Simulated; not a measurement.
In the unnamed program at the PBEsol level (PAW), PbO2 in the rutile structure (P4_2/mnm) relaxes to a = 4.999 Å, c = 3.410 Å. Pb has 6 nearest neighbours from 2.17 Å (octahedral); O has 3 nearest neighbours from 2.17 Å (trigonal planar). Against the elements it lies at -0.83 eV/atom, with no fitted shifts.

Electronic character: metallic (no gap). With spin–orbit coupling PBEsol leaves about 0.03 eV between the bands at the sampled k-points (6×6×9 mesh and a coarse path), too little to tell from no gap; that run too is classed as metallic.

An equation-of-state fit gives a bulk modulus of 1230 kbar. The highest mode at Γ lies at 612 cm^-1.

Measured, for comparison: a (Å) 4.958 [room temperature; as given in Zenji Hiroi, Progress in Solid State Chemistry (2015), arXiv:1503.02262] against 4.999; c (Å) 3.388 [room temperature; as given in Zenji Hiroi, Progress in Solid State Chemistry (2015), arXiv:1503.02262] against 3.410; ΔH_f (eV/atom) -0.95 [room temperature; 298 K; as given in arXiv:1811.08952] against -0.83. The calculation is for a static lattice.

Symmetry was held in the PBEsol relaxation; of distortions, only those at the zone centre were tested. A small band overlap can be real or an error of a semilocal functional. As this level gives no gap, phonon frequencies hold no LO–TO term and depend on the k-mesh and smearing (Fermi–Dirac, 0.1 eV here). The references are the lowest solids computed at this level, not always the standard phases (solids in place of the gases). Scalar-relativistic: spin–orbit coupling is off unless named, which matters more the heavier the elements.

Potentials: the later of the program's two PAW sets.
